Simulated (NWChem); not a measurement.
# C2H2F2 (SMILES C=C(F)F) at PBE/def2-SVP

Aim: the vertical ionisation energy of C2H2F2 at PBE/def2-SVP, from 2 runs. 

The results are computed with NWChem 7.3.0.

**What was measured.**

From NIST CCCBDB, for the gas: dipole moment 1.38 D.

The runs below are set against these values where they give the same quantity.

### 1 Starting point

C2H2F2 has 6 atoms, charge 0, and is taken as a singlet. SMILES: `C=C(F)F`. The coordinates come from a PBE0-D4/def2-TZVP relaxation.

Bond lengths: C1–C2 1.315 Å, C2–F3 1.313 Å, C2–F4 1.313 Å, C1–H5 1.079 Å, C1–H6 1.079 Å. Angles: C1–C2–F3 125.2°, C1–C2–F4 125.2°, F3–C2–F4 109.6°, C2–C1–H5 119.7°, C2–C1–H6 119.7°, H5–C1–H6 120.6°.

### 2 A single-point energy at PBE/def2-SVP

The input, mol.nw:

```
start mol
memory stack 880 mb heap 220 mb global 1100 mb
geometry units atomic noautosym nocenter noautoz
  C  -0.21901926  0.89006100 -1.02876690
  C   0.19842124 -0.74568593  0.79387394
  F  -0.85963641 -0.68710442  3.03792372
  F   1.73703625 -2.68737952  0.64817606
  H   0.74493004  0.68143524 -2.81266836
  H  -1.52236337  2.42792012 -0.72603278
end
basis "ao basis" spherical bse
  * library def2-SVP
end
dft
  xc xpbe96 cpbe96
  mult 1
  grid lebedev 50 8
  convergence energy 1e-08
  maxiter 100
  mulliken
  noprint "final vectors analysis"
end
task dft energy
```

Started as:

```sh
$ nwchem mol.nw > mol.out
```

Standard output:

```text
[...]
          Wavefunction type:  closed shell.
          No. of atoms     :     6
          No. of electrons :    32
[...]
          Charge           :     0
          Spin multiplicity:     1
[...]
          AO basis - number of functions:    66
[...]
              XC Information
              --------------
          PerdewBurkeErnzerhof Exchange Functional  1.000
            Perdew 1991 LDA Correlation Functional  1.000 local
           PerdewBurkeErnz. Correlation Functional  1.000 non-local
[...]
 d= 0,ls=0.0,diis     1   -276.4528316280 -3.95D+02  2.51D-02  1.05D+00     0.4
[...]
 d= 0,ls=0.0,diis    11   -276.5703604307 -5.06D-10  1.00D-07  8.04D-11     3.6
         Total DFT energy =     -276.570360430709
      One electron energy =     -616.077274373014
           Coulomb energy =      253.442739963764
    Exchange-Corr. energy =      -32.189017800954
 Nuclear repulsion energy =      118.253191779495
[...]
      Total Density - Mulliken Population Analysis
     ---------------------------------------------
    Atom       Charge   Shell Charges
 -----------   ------   -------------------------------------------------------
    1 C    6     6.15   1.98  0.88  0.24  2.15  0.88  0.02
    2 C    6     5.72   1.98  0.92  0.07  1.99  0.62  0.13
    3 F    9     9.12   1.99  1.14  0.75  3.35  1.87  0.01
    4 F    9     9.12   1.99  1.14  0.75  3.35  1.87  0.01
    5 H    1     0.95   0.73  0.19  0.03
    6 H    1     0.95   0.73  0.19  0.03
[...]
```

It took 4.5 s on 1 thread of Intel Xeon 6975P-C (Granite Rapids), shared host; peak memory 0.1 GiB.

### 3 The doublet cation

The input, m1.nw:

```
start m1
title "C2H2F2"
memory total 2200 mb
charge 1
geometry noautosym nocenter noautoz
 C       -0.115900       0.471000      -0.544400
 C        0.105000      -0.394600       0.420100
 F       -0.454900      -0.363600       1.607600
 F        0.919200      -1.422100       0.343000
 H        0.394200       0.360600      -1.488400
 H       -0.805600       1.284800      -0.384200
end
basis spherical bse
 C library def2-SVP
 F library def2-SVP
 H library def2-SVP
end
dft
 xc xpbe96 cpbe96
 mult 2
 grid lebedev 50 8
 convergence energy 1e-08
 maxiter 100
 mulliken
 print low
end
task dft energy
```

Started as:

```sh
$ nwchem m1.nw > m1.out
```

Standard output:

```text
[...]
 d= 0,ls=0.0,diis     1   -275.9752979710 -3.94D+02  2.30D-02  5.60D-01     0.6
[...]
 d= 0,ls=0.0,diis    13   -276.1945349225 -4.71D-10  1.47D-07  5.17D-10     5.6
[...]
         Total DFT energy =     -276.194534922484
      One electron energy =     -606.261972056808
           Coulomb energy =      243.624565553387
    Exchange-Corr. energy =      -31.810328611585
 Nuclear repulsion energy =      118.253200192523
[...]
      Total Density - Mulliken Population Analysis
     ---------------------------------------------
    Atom       Charge   Shell Charges
 -----------   ------   -------------------------------------------------------
    1 C    6     5.89   1.99  0.96  0.26  2.05  0.61  0.02
    2 C    6     5.57   1.99  0.97  0.06  1.93  0.49  0.14
    3 F    9     8.96   1.99  1.17  0.74  3.30  1.74  0.01
    4 F    9     8.96   1.99  1.17  0.74  3.30  1.74  0.01
    5 H    1     0.81   0.70  0.08  0.03
    6 H    1     0.81   0.70  0.08  0.03
[...]
      <S2> =      0.7516 (Exact =     0.7500)
[...]
```

It took 6.3 s on 1 thread of Intel Xeon 6975P-C (Granite Rapids), shared host; peak memory 0.099 GiB.

### 4 Results

At PBE/def2-SVP:

```
                                          quantity          value
                      singlet C2H2F2: total energy  -276.57036 Eh
                     singlet C2H2F2: dipole moment         0.84 D
                      doublet cation: total energy  -276.19453 Eh
                              doublet cation: ⟨S²⟩          0.752
vertical ionisation energy (to the doublet cation)      10.227 eV
```

**Reading.** The vertical ionisation energy comes to 10.23 eV (236 kcal/mol). Mulliken charges (singlet C2H2F2) run from -0.15 on C1 to +0.28 on C2. At PBE/def2-SVP: Experiment gives 1.38 D for the dipole moment (NIST CCCBDB), so the computed value is 0.54 D (39 %) too low. Mulliken charges (doublet cation) run from +0.04 on F3 to +0.43 on C2.
